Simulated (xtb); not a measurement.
xtb input (GFN2-xTB):

```bash
xtb mol.xyz --gfn 2 --sp --chrg 0 --uhf 0
```
mol.xyz:
```
6

C      0.00319266     0.00643257     0.66040383
C     -0.00319266    -0.00643257    -0.66040383
F      0.02490825     1.11427502     1.37583632
F     -0.01150102    -1.08726216     1.39745609
F      0.01150102     1.08726216    -1.39745609
F     -0.02490825    -1.11427502    -1.37583632
```

Output:

```
           -------------------------------------------------
          |                Calculation Setup                |
           -------------------------------------------------

           -------------------------------------------------
          |                 G F N 2 - x T B                 |
           -------------------------------------------------

        Reference                      10.1021/acs.jctc.8b01176
      * Hamiltonian:
        H0-scaling (s, p, d)           1.850000    2.230000    2.230000
        zeta-weighting                 0.500000
      * Dispersion:
        s8                             2.700000
        a1                             0.520000
        a2                             5.000000
        s9                             5.000000
      * Repulsion:
        kExp                           1.500000    1.000000
        rExp                           1.000000
      * Coulomb:
        alpha                          2.000000
        third order                    shell-resolved
        anisotropic                    true
        a3                             3.000000
        a5                             4.000000
        cn-shift                       1.200000
        cn-exp                         4.000000
        max-rad                        5.000000

          ...................................................
          :                      SETUP                      :
          :.................................................:
          :  # basis functions                  24          :
          :  # atomic orbitals                  24          :
          :  # shells                           12          :
          :  # electrons                        36          :
          :  max. iterations                   250          :
          :  Hamiltonian                  GFN2-xTB          :
          :  restarted?                      false          :
          :  GBSA solvation                  false          :
          :  PC potential                    false          :
          :  electronic temp.          300.0000000     K    :
          :  accuracy                    1.0000000          :
          :  -> integral cutoff          0.2500000E+02      :
          :  -> integral neglect         0.1000000E-07      :
          :  -> SCF convergence          0.1000000E-05 Eh   :
          :  -> wf. convergence          0.1000000E-03 e    :
          :  Broyden damping             0.4000000          :
          :  net charge                          0          :
          :  unpaired electrons                  0          :
          ...................................................

 iter      E             dE          RMSdq      gap      omega  full diag
   1    -23.2440542 -0.232441E+02  0.541E+00    5.29       0.0  T
   2    -23.2598598 -0.158056E-01  0.275E+00    4.95       1.0  T
   3    -23.2603032 -0.443417E-03  0.102E+00    5.07       1.0  T
   4    -23.2604543 -0.151075E-03  0.107E-01    5.06       1.0  T
   5    -23.2604520  0.226516E-05  0.336E-02    5.05       1.2  T
   6    -23.2604564 -0.432951E-05  0.109E-03    5.06      37.3  T
   7    -23.2604564 -0.119540E-08  0.383E-04    5.06     106.6  T
   8    -23.2604564 -0.242949E-09  0.437E-05    5.06     933.8  T

   *** convergence criteria satisfied after 8 iterations ***

         #    Occupation            Energy/Eh            Energy/eV
      -------------------------------------------------------------
         1        2.0000           -0.9060309             -24.6544
       ...           ...                  ...                  ...
        12        2.0000           -0.5809692             -15.8090
        13        2.0000           -0.5722733             -15.5723
        14        2.0000           -0.5718980             -15.5621
        15        2.0000           -0.5650104             -15.3747
        16        2.0000           -0.5641243             -15.3506
        17        2.0000           -0.5470751             -14.8867
        18        2.0000           -0.4663338             -12.6896 (HOMO)
        19                         -0.2803676              -7.6292 (LUMO)
        20                         -0.0372944              -1.0148
        21                         -0.0275010              -0.7483
        22                          0.1106554               3.0111
        23                          0.3347903               9.1101
        24                          0.5461912              14.8626
      -------------------------------------------------------------
                  HL-Gap            0.1859662 Eh            5.0604 eV
             Fermi-level           -0.3733507 Eh          -10.1594 eV

 SCC (total)                   0 d,  0 h,  0 min,  0.008 sec
 SCC setup                      ...        0 min,  0.000 sec (  1.869%)
 Dispersion                     ...        0 min,  0.000 sec (  0.932%)
 classical contributions        ...        0 min,  0.000 sec (  0.418%)
 integral evaluation            ...        0 min,  0.001 sec ( 14.809%)
 iterations                     ...        0 min,  0.004 sec ( 52.534%)
 molecular gradient             ...        0 min,  0.002 sec ( 26.107%)
 printout                       ...        0 min,  0.000 sec (  3.059%)

         :::::::::::::::::::::::::::::::::::::::::::::::::::::
         ::                     SUMMARY                     ::
         :::::::::::::::::::::::::::::::::::::::::::::::::::::
         :: total energy             -23.157071169401 Eh    ::
         :: gradient norm              0.010464811252 Eh/a0 ::
         :: HOMO-LUMO gap              5.060398901691 eV    ::
         ::.................................................::
         :: SCC energy               -23.260456149327 Eh    ::
         :: -> isotropic ES            0.037235718755 Eh    ::
         :: -> anisotropic ES          0.005401870336 Eh    ::
         :: -> anisotropic XC         -0.021082063809 Eh    ::
         :: -> dispersion             -0.002397721256 Eh    ::
         :: repulsion energy           0.103384979926 Eh    ::
         :: add. restraining           0.000000000000 Eh    ::
         :: total charge              -0.000000000000 e     ::
         :::::::::::::::::::::::::::::::::::::::::::::::::::::

           -------------------------------------------------
          |                Property Printout                |
           -------------------------------------------------

    * Orbital Energies and Occupations

         #    Occupation            Energy/Eh            Energy/eV
      -------------------------------------------------------------
         1        2.0000           -0.9060309             -24.6544
       ...           ...                  ...                  ...
         6        2.0000           -0.6743253             -18.3493
         7        2.0000           -0.6510057             -17.7148
         8        2.0000           -0.6509560             -17.7134
         9        2.0000           -0.6495507             -17.6752
        10        2.0000           -0.6251785             -17.0120
        11        2.0000           -0.6091409             -16.5756
        12        2.0000           -0.5809692             -15.8090
        13        2.0000           -0.5722733             -15.5723
        14        2.0000           -0.5718980             -15.5621
        15        2.0000           -0.5650104             -15.3747
        16        2.0000           -0.5641243             -15.3506
        17        2.0000           -0.5470751             -14.8867
        18        2.0000           -0.4663338             -12.6896 (HOMO)
        19                         -0.2803676              -7.6292 (LUMO)
        20                         -0.0372944              -1.0148
Note: The following floating-point exceptions are signalling: IEEE_DENORMAL
normal termination of xtb
        21                         -0.0275010              -0.7483
        22                          0.1106554               3.0111
        23                          0.3347903               9.1101
        24                          0.5461912              14.8626
      -------------------------------------------------------------
                  HL-Gap            0.1859662 Eh            5.0604 eV
             Fermi-level           -0.3733507 Eh          -10.1594 eV

     #   Z          covCN         q      C6AA      α(0)
     1   6 C        2.555     0.293    22.081     7.681
     2   6 C        2.555     0.293    22.081     7.681
     3   9 F        0.788    -0.147    10.699     3.864
     4   9 F        0.788    -0.147    10.699     3.864
     5   9 F        0.788    -0.147    10.699     3.864
     6   9 F        0.788    -0.147    10.699     3.864

 Mol. C6AA /au·bohr⁶  :        496.214919
 Mol. C8AA /au·bohr⁸  :      10749.412478
 Mol. α(0) /au        :         30.816968

Wiberg/Mayer (AO) data.
largest (>0.10) Wiberg bond orders for each atom

 ---------------------------------------------------------------------------
     #   Z sym  total        # sym  WBO       # sym  WBO       # sym  WBO
 ---------------------------------------------------------------------------
     1   6 C    3.837 --     2 C    1.657     4 F    1.004     3 F    1.004
     2   6 C    3.837 --     1 C    1.657     5 F    1.004     6 F    1.004
     3   9 F    1.169 --     1 C    1.004
     4   9 F    1.169 --     1 C    1.004
     5   9 F    1.169 --     2 C    1.004
     6   9 F    1.169 --     2 C    1.004
 ---------------------------------------------------------------------------

Topologies differ in total number of bonds
Writing topology from bond orders to xtbtopo.mol

molecular dipole:
                 x           y           z       tot (Debye)
 q only:       -0.000       0.000      -0.000
   full:       -0.000       0.000      -0.000       0.000
molecular quadrupole (traceless):
                xx          xy          yy          xz          yz          zz
 q only:        2.827      -0.063      -0.981      -0.022      -0.008      -1.846
  q+dip:        5.340      -0.150      -3.697      -0.032       0.021      -1.643
   full:        5.369      -0.139      -2.990      -0.036       0.007      -2.379

           -------------------------------------------------
          | TOTAL ENERGY              -23.157071169401 Eh   |
          | GRADIENT NORM               0.010464811252 Eh/α |
          | HOMO-LUMO GAP               5.060398901691 eV   |
           -------------------------------------------------

------------------------------------------------------------------------
------------------------------------------------------------------------
 total:
 SCF:
```
